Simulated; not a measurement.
According to the unnamed program at the r²SCAN level (PAW), Fe in the bcc (W type) structure (Im-3m) relaxes to a = 2.866 Å.

Electronic character: metallic (no gap). The magnetic state found is ferromagnetic.

An equation-of-state fit gives a bulk modulus of 176 GPa. The relaxed-ion elastic constants in GPa are C11 = 220, C12 = 150, C44 = 99.6. The elastic constants imply a Debye temperature near 423 K.

Measured, for comparison: a (Å) 2.853 [static lattice; 0 K; as given in Daniel Mejia-Rodriguez, S. B. Trickey, Physical review. B. (2018), arXiv:1807.09216] against 2.866; B₀ (GPa) 174 [static lattice; 0 K; as given in H. Levämäki, M. P. J. Punkkinen, K. Kokko et al., Physical Review B (2014), arXiv:1402.3671] against 176; C11 (GPa) 243 [0 K or low temperature; 4 K; as given in Xianwei Sha, R. E. Cohen, Physical Review B (2006), arXiv:cond-mat/0612308] against 220. The calculation is for a static lattice.

Symmetry was held in the r²SCAN relaxation. Magnetic state: ferromagnetic, chosen from 4 collinear starts compared on coarse meshes (ties went to the first, and starts can fall back to one state), not a proven ground state. Textbook magnetic order: ferromagnetic. Other orbital occupations within this spin state were not tried. For itinerant 3d metals, meta-GGAs of the SCAN family and hybrids are commonly reported to give too large moments. As this level gives no gap, shear constants depend on the k-mesh and smearing (Fermi–Dirac, 0.1 eV here).

Potentials: the later of the program's two PAW sets.
